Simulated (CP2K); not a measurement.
# C3H3NO (oxazole) at HF/def2-SVP, part 2 of 2

CP2K 2026.2. The steps go on from the part before.

## (3) The distorted shape

Contents of molecule.xyz:

```xyz
8

C     -0.042380     0.136573     0.057526
C      1.022920    -0.596727    -0.323974
O      0.563120    -1.784027    -0.797674
C     -0.772680    -1.697527    -0.673274
N     -1.194580    -0.590127    -0.175274
H     -0.086300     1.920900     0.818200
H      2.088620    -0.447827    -0.330774
H     -1.349680    -2.549627    -0.997174
```

Contents of calc.inp:

```
&GLOBAL
 PROJECT_NAME calc
 RUN_TYPE ENERGY
 PRINT_LEVEL MEDIUM
&END

&FORCE_EVAL
 METHOD QS
 &DFT
  BASIS_SET_FILE_NAME ./def2_svp.basis
  POTENTIAL_FILE_NAME POTENTIAL
  CHARGE 0
  MULTIPLICITY 1
  # Quickstep
  &QS
   METHOD GAPW
   EPS_DEFAULT 1.0E-10
  &END
  # real-space grids
  &MGRID
   CUTOFF 280
   REL_CUTOFF 50
   NGRIDS 4
  &END
  &POISSON
   PERIODIC NONE
   POISSON_SOLVER MULTIPOLE
  &END
  # self-consistent field
  &SCF
   SCF_GUESS ATOMIC
   EPS_SCF 1.0E-07
   MAX_SCF 150
   ADDED_MOS 10
   &DIAGONALIZATION
    ALGORITHM STANDARD
   &END
   &MIXING
    METHOD DIRECT_P_MIXING
    ALPHA 0.4
   &END
  &END
  &XC
   &XC_FUNCTIONAL NONE
   &END
   &HF
    FRACTION 1
    &SCREENING
     EPS_SCHWARZ 1.0E-10
     SCREEN_ON_INITIAL_P F
    &END
    &INTERACTION_POTENTIAL
     POTENTIAL_TYPE COULOMB
    &END
    &MEMORY
     MAX_MEMORY 1050
    &END
   &END
  &END
  # extra output
  &PRINT
   &MOMENTS
    PERIODIC F
    REFERENCE COM
    MAX_MOMENT 1
   &END
   &MO ON
    ENERGIES T
    OCCUPATION_NUMBERS T
    NDIGITS 6
    &EACH
     QS_SCF 0
    &END
    ADD_LAST NUMERIC
   &END
   &LOWDIN ON
   &END
   &HIRSHFELD OFF
   &END
  &END
 &END
 &SUBSYS
  # box in angstrom
  &CELL
   ABC [angstrom] 10.4 11.5 8.8
   PERIODIC NONE
  &END
  &TOPOLOGY
   COORD_FILE_NAME molecule.xyz
   COORD_FILE_FORMAT XYZ
   &CENTER_COORDINATES
   &END
  &END
  &KIND C
   BASIS_SET def2-SVP
   POTENTIAL ALL
   LEBEDEV_GRID 194
   RADIAL_GRID 100
  &END
  &KIND O
   BASIS_SET def2-SVP
   POTENTIAL ALL
   LEBEDEV_GRID 194
   RADIAL_GRID 100
  &END
  &KIND N
   BASIS_SET def2-SVP
   POTENTIAL ALL
   LEBEDEV_GRID 194
   RADIAL_GRID 100
  &END
  &KIND H
   BASIS_SET def2-SVP
   POTENTIAL ALL
   LEBEDEV_GRID 194
   RADIAL_GRID 100
  &END
 &END
&END
```

Started as:

```sh
$ OMP_NUM_THREADS=1 cp2k.psmp calc.inp > calc.out
```

The program printed:

```text
CP2K| version string:                                       CP2K version 2026.2
 CP2K| Input file name                                                  calc.inp

 GLOBAL| Basis set file name                                    ./def2_svp.basis
 GLOBAL| Potential file name                                           POTENTIAL
 GLOBAL| Coordinate file name                                       molecule.xyz
 GLOBAL| Method name                                                        CP2K
 GLOBAL| Project name                                                       calc
 GLOBAL| Run type                                                         ENERGY
 GLOBAL| FFT library                                                       FFTW3
 GLOBAL| Diagonalization library                                       ScaLAPACK
 GLOBAL| Global print level                                               MEDIUM
 GLOBAL| Total number of message passing processes                             1
 GLOBAL| Number of threads for this process                                    1
 GLOBAL| CPU model name                                                  UNKNOWN

 CELL| Volume [angstrom^3]:                                          1052.480000
 CELL| Vector a [angstrom]:      10.400     0.000     0.000   |a| =    10.400000
 CELL| Vector b [angstrom]:       0.000    11.500     0.000   |b| =    11.500000
 CELL| Vector c [angstrom]:       0.000     0.000     8.800   |c| =     8.800000
 CELL| Angle (b,c), alpha [degree]:                                    90.000000
 CELL| Angle (a,c), beta  [degree]:                                    90.000000
 CELL| Angle (a,b), gamma [degree]:                                    90.000000
 CELL| Numerically orthorhombic:                                             YES
 CELL| Periodicity                                                          NONE

 GENERATE|  Preliminary Number of Bonds generated:                             0
 GENERATE|  Achieved consistency in connectivity generation.

 PW_GRID| Information for grid number                                          1
 PW_GRID| Cutoff [a.u.]                                                     24.1
 PW_GRID| spherical cutoff:                                                   NO
 PW_GRID|   Bounds   1              0      49                Points:          50
 PW_GRID|   Bounds   2              0      49                Points:          50
 PW_GRID|   Bounds   3              0      49                Points:          50
 PW_GRID| Volume element (a.u.^3)  0.5682E-01     Volume (a.u.^3)      7102.4872
 PW_GRID| Grid span                                                    HALFSPACE

 DFT| Spin restricted Kohn-Sham (RKS) calculation                            RKS
 DFT| Multiplicity                                                             1
 DFT| Number of spin states                                                    1
 DFT| Charge                                                                   0
 DFT| Self-interaction correction (SIC)                                       NO
 DFT| Cutoffs: density                                              1.000000E-10
 DFT|          gradient                                             1.000000E-10
 DFT|          tau                                                  1.000000E-10
 DFT|          cutoff_smoothing_range                               0.000000E+00
 DFT| XC density smoothing                                                  NONE
 DFT| XC derivatives                                                          PW

 FUNCTIONAL| NO EXCHANGE-CORRELATION FUNCTIONAL USED.

 QS| Method:                                                                GAPW
 QS| Density plane wave grid type                        NON-SPHERICAL FULLSPACE
 QS| Number of grid levels:                                                    4
 QS| Density cutoff [a.u.]:                                                140.0
 QS| Multi grid cutoff [a.u.]: 1) grid level                               140.0
 QS|                           2) grid level                                46.7
 QS|                           3) grid level                                15.6
 QS|                           4) grid level                                 5.2
 QS| Grid level progression factor:                                          3.0
 QS| Relative density cutoff [a.u.]:                                        25.0
 QS| Interaction thresholds: eps_pgf_orb:                                1.0E-05
 QS|                         eps_filter_matrix:                          0.0E+00
 QS|                         eps_core_charge:                            1.0E-12
 QS|                         eps_rho_gspace:                             1.0E-10
 QS|                         eps_rho_rspace:                             1.0E-10
 QS|                         eps_gvg_rspace:                             1.0E-05
 QS|                         eps_ppl:                                    1.0E-02
 QS|                         eps_ppnl:                                   1.0E-07
 QS| GAPW|      One center basis from orbital basis primitives
 QS| GAPW|                   eps_fit:                                    1.0E-04
 QS| GAPW|                   eps_iso:                                    1.0E-12
 QS| GAPW|                   eps_svd:                                    1.0E-08
 QS| GAPW|                   eps_cpc:                                    1.0E-10
 QS| GAPW|   atom-r-grid: quadrature:                                     GC_LOG
 QS| GAPW|      atom-s-grid:  max l :                                          4
 QS| GAPW|      max_l_rho0 :                                                   2

 ATOMIC KIND INFORMATION
[... 220 lines left out ...]
  Step     Update method      Time    Convergence         Total energy    Change
[... 1 line left out ...]
  Decoupling Energy:                                              -0.0000033487
[... 2 lines left out ...]
  Decoupling Energy:                                               0.0000121888
[... 1 line left out ...]
  Decoupling Energy:                                               0.0000305543
[... 1 line left out ...]
  Decoupling Energy:                                               0.0000458844
[... 1 line left out ...]
  Decoupling Energy:                                               0.0000578965
[... 1 line left out ...]
  Decoupling Energy:                                               0.0000671559
[... 1 line left out ...]
  Decoupling Energy:                                               0.0000980777
[... 1 line left out ...]
  Decoupling Energy:                                               0.0000969332
[... 1 line left out ...]
  Decoupling Energy:                                               0.0000975994
[... 1 line left out ...]
  Decoupling Energy:                                               0.0001011813
[... 1 line left out ...]
  Decoupling Energy:                                               0.0001018063
[... 1 line left out ...]
  Decoupling Energy:                                               0.0001023053
[... 1 line left out ...]
  Decoupling Energy:                                               0.0001022703
[... 1 line left out ...]
  Decoupling Energy:                                               0.0001023799
[... 1 line left out ...]
  Decoupling Energy:                                               0.0001023775
    15 DIIS/Diag.  0.24E-04    0.4     0.00001154      -244.2829123944 -2.73E-09
  Decoupling Energy:                                               0.0001023778
    16 DIIS/Diag.  0.12E-04    0.4     0.00000476      -244.2829123951 -6.72E-10
  Decoupling Energy:                                               0.0001023797
    17 DIIS/Diag.  0.38E-05    0.4     0.00000245      -244.2829123952 -1.42E-10
  Decoupling Energy:                                               0.0001023768
    18 DIIS/Diag.  0.23E-05    0.4     0.00000179      -244.2829123952 -3.88E-11
  Decoupling Energy:                                               0.0001023774
    19 DIIS/Diag.  0.15E-05    0.4     0.00000079      -244.2829123952 -1.26E-11
  Decoupling Energy:                                               0.0001023765
    20 DIIS/Diag.  0.87E-06    0.4     0.00000038      -244.2829123952 -3.81E-12
  Decoupling Energy:                                               0.0001023764
    21 DIIS/Diag.  0.42E-06    0.4     0.00000027      -244.2829123953 -1.11E-12
  Decoupling Energy:                                               0.0001023763
    22 DIIS/Diag.  0.28E-06    0.4     0.00000010      -244.2829123953 -3.13E-13
  Decoupling Energy:                                               0.0001023761
    23 DIIS/Diag.  0.16E-06    0.4     0.00000004      -244.2829123953 -1.99E-13

  *** SCF run converged in    23 steps ***

  Electronic density on regular grids:        -27.1897047074        8.8102952926
  Core density on regular grids:               36.0000000000        0.0000000000
  Hard and soft densities (Lebedev):          -57.9936327779      -49.1833405942
  Total Rho_soft + Rho1_hard - Rho1_soft      -35.9999968911
  Total charge density (r-space):               0.0000031089
  Total Rho_soft + Rho0_soft (g-space):         0.0000030157

  Overlap energy of the core charge distribution:               0.00000747341616
  Self energy of the core charge distribution:               -212.27935870481494
  Core Hamiltonian energy:                                    -34.79280495992327
  Hartree energy:                                              75.55245218363235
  Exchange-correlation energy:                                  0.00000000000000
  Hartree-Fock Exchange energy:                               -31.19497482891160

  GAPW| Exc from hard and soft atomic rho1:                     0.00000000000000
  GAPW| local Eh = 1 center integrals:                        -41.56823355864966

  Total energy:                                              -244.28291239525097

 MO| EIGENVALUES AND OCCUPATION NUMBERS
 MO|
 MO|  Index      Eigenvalue [a.u.]        Eigenvalue [eV]             Occupation
 MO|      1             -20.649873            -561.911609               2.000000
 MO|      2             -15.581557            -423.995732               2.000000
 MO|      3             -11.351374            -308.886592               2.000000
[... 24 lines of this table left out ...]
 MO|     28               0.506684              13.787579               0.000000
 MO| Sum:                                                              36.000000
 MO| E(Fermi):           -0.362839 a.u.         -9.873340 eV
 MO| Band gap:            0.416675 a.u.         11.338305 eV

 !-----------------------------------------------------------------------------!
                     Mulliken Population Analysis

 #  Atom  Element  Kind  Atomic population                           Net charge
       1     C        1          6.015150                             -0.015150
       2     C        1          5.850199                              0.149801
       3     O        2          8.402376                             -0.402376
[... 4 lines of this table left out ...]
       8     H        4          0.917408                              0.082592
 # Total charge                             36.000000                 -0.000000

 !-----------------------------------------------------------------------------!

 LOWDIN POPULATION ANALYSIS

 #  Atom  Element  Kind  Atomic population                           Net charge
       1     C        1          6.069140                             -0.069140
       2     C        1          5.959860                              0.040140
       3     O        2          8.079094                             -0.079094
[... 4 lines of this table left out ...]
       8     H        4          0.971029                              0.028971
 # Total charge                             36.000000                  0.000000

 ELECTRIC/MAGNETIC MOMENTS
  Reference Point [Bohr]              9.00338098      9.71398464      7.74461903
  Charges
    Electronic=    -36.00000000    Core=    36.00000000    Total=    -0.00000000
  Dipoles are based on the traditional operator.
  Dipole moment [Debye]
    X=  0.1447482E+01 Y= -0.6718711E+00 Z= -0.3874303E+00  Total=      1.6421680

 ENERGY| Total FORCE_EVAL ( QS ) energy [hartree]           -244.282912395250975

 MEMORY| Estimated peak process memory [MiB]                                 557

 -------------------------------------------------------------------------------
 ----                             MULTIGRID INFO                            ----
 -------------------------------------------------------------------------------
 count for grid        1:           6048          cutoff [a.u.]          140.00
 count for grid        2:           1463          cutoff [a.u.]           46.67
 count for grid        3:            453          cutoff [a.u.]           15.56
 count for grid        4:             16          cutoff [a.u.]            5.19
 total gridlevel count  :           7980

 -------------------------------------------------------------------------------
 -                                                                             -
 -                                T I M I N G                                  -
 -                                                                             -
 -------------------------------------------------------------------------------
 SUBROUTINE                       CALLS  ASD         SELF TIME        TOTAL TIME
                                MAXIMUM       AVERAGE  MAXIMUM  AVERAGE  MAXIMUM
 CP2K                                 1  1.0    0.012    0.012   11.444   11.444
 qs_energies                          1  2.0    0.000    0.000   11.160   11.160
 scf_env_do_scf                       1  3.0    0.000    0.000   11.020   11.020
 scf_env_do_scf_inner_loop           23  4.0    0.002    0.002   11.020   11.020
 qs_ks_update_qs_env                 23  5.0    0.000    0.000    8.950    8.950
 rebuild_ks_matrix                   23  6.0    0.000    0.000    8.948    8.948
 qs_ks_build_kohn_sham_matrix        23  7.0    0.003    0.003    8.948    8.948
 hfx_ks_matrix                       23  8.0    0.000    0.000    4.874    4.874
 integrate_four_center               23  9.0    0.004    0.004    4.873    4.873
 fft_wrap_pw1pw2                    258  9.3    0.003    0.003    3.756    3.756
 integrate_four_center_main          23 10.0    0.003    0.003    3.626    3.626
 integrate_four_center_bin           23 11.0    3.623    3.623    3.623    3.623
 fft_wrap_pw1pw2_140                117 10.2    0.035    0.035    3.483    3.483
 fft3d_s                            259 11.3    2.197    2.197    2.206    2.206
 qs_rho_update_rho_low               24  5.0    0.000    0.000    2.135    2.135
 -------------------------------------------------------------------------------

 -------------------------------------------------------------------------------
```

It took 12 s on 1 thread of Arm Neoverse V2, shared host; peak memory 0.54 GiB.

## (4) Outcome

What follows sums up all 2 parts.

Level: HF/def2-SVP.

```
                                                         quantity          value
                                        first shape: total energy  -244.44390 Eh
                                       first shape: dipole moment         1.54 D
                                         first shape: HOMO energy       -9.61 eV
                                         first shape: LUMO energy        4.02 eV
                                       first shape: HOMO–LUMO gap       13.63 eV
                                    distorted shape: total energy  -244.28291 Eh
                                   distorted shape: dipole moment         1.64 D
                                     distorted shape: HOMO energy       -9.87 eV
                                     distorted shape: LUMO energy        1.46 eV
                                   distorted shape: HOMO–LUMO gap       11.34 eV
energy change with the C1–H6 bond stretched from 1.078 to 1.940 Å       4.381 eV
```

In words: With the C1–H6 bond stretched from 1.078 to 1.940 Å the energy rises by 4.38 eV (101 kcal/mol). The first shape isn't relaxed at this level, so the change isn't measured from a minimum. A restricted reference can't describe the breaking bond well at this length. The measured dipole moment is 1.50 D (NIST CCCBDB); the computed value is 0.04 D (2.4 %) too high.
